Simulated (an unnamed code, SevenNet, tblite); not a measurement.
How well does each level of theory give the elastic constant C44 of zinc-blende BAs?

Reference value: 149 GPa (measured, room temperature, no zero-point or thermal correction, our sources range from 149 to 173; as tabulated in Kang et al. (2019), arXiv:1911.11281).

```json
[
 {"level (code)": "GFN2-xTB (tblite)", "value (GPa)": "105", "cell (Å³/atom)": "14.53"},
 {"level (code)": "SevenNet-l3i5", "value (GPa)": "68.2", "cell (Å³/atom)": "14.00"},
 {"level (code)": "LDA (unnamed code)", "value (GPa)": "156", "cell (Å³/atom)": "13.25"},
 {"level (code)": "BLYP (unnamed code)", "value (GPa)": "136", "cell (Å³/atom)": "14.45"},
 {"level (code)": "PBE (unnamed code)", "value (GPa)": "145", "cell (Å³/atom)": "13.90"},
 {"level (code)": "PBEsol (unnamed code)", "value (GPa)": "150", "cell (Å³/atom)": "13.55"},
 {"level (code)": "PBE-D3(BJ) (unnamed code)", "value (GPa)": "(withheld)", "cell (Å³/atom)": "13.52"},
 {"level (code)": "r²SCAN (unnamed code)", "value (GPa)": "157", "cell (Å³/atom)": "13.68"},
 {"level (code)": "B3LYP (VWN-RPA form) (unnamed code)", "value (GPa)": "152", "cell (Å³/atom)": "14.02"},
 {"level (code)": "HSE06 (unnamed code)", "value (GPa)": "(withheld)", "cell (Å³/atom)": "13.58"},
 {"level (code)": "r²SCAN0 (unnamed code)", "value (GPa)": "(withheld)", "cell (Å³/atom)": "13.47"},
 {"level (code)": "Hartree–Fock (unnamed code)", "value (GPa)": "(withheld)", "cell (Å³/atom)": "14.06"}
]
```

Task: Fill in the missing entries.

Result: 
- PBE-D3(BJ) (unnamed code), value (GPa): 154
- HSE06 (unnamed code), value (GPa): 160
- r²SCAN0 (unnamed code), value (GPa): 168
- Hartree–Fock (unnamed code), value (GPa): 178

Differences against the reference: GFN2-xTB -30 %, SevenNet-l3i5 -54 %, LDA +4.7 %, BLYP -8.7 %, PBE -2.7 %, PBEsol +0.7 %, PBE-D3(BJ) +3.4 %, r²SCAN +5.4 %, B3LYP (VWN-RPA form) +2.0 %, HSE06 +7.4 %, r²SCAN0 +12.8 %, Hartree–Fock +19.5 %.

The levels aren't ranked against this reference (sources at odds).

The measured value isn't corrected to a static lattice, so vibrations enter the comparison. A static lattice is as a rule stiffer than a warm one, by over a tenth in soft solids.  GFN2-xTB: the method was fitted mainly to molecules. GFN2-xTB: the run uses a supercell at the zone centre in place of a k mesh. PBE-D3(BJ): the dispersion coefficients are held fixed in the derivatives. Each level is taken at its own relaxed cell. Cutoffs and k meshes differ between the levels. The unnamed code's density-functional and Hartree–Fock values are scalar-relativistic unless marked +SOC, with PAW data made under PBE.

Machine-learned potentials (SevenNet-l3i5) are trained on DFT data: a solid inside that data is no test of them.

Differences are worked out from the printed values.
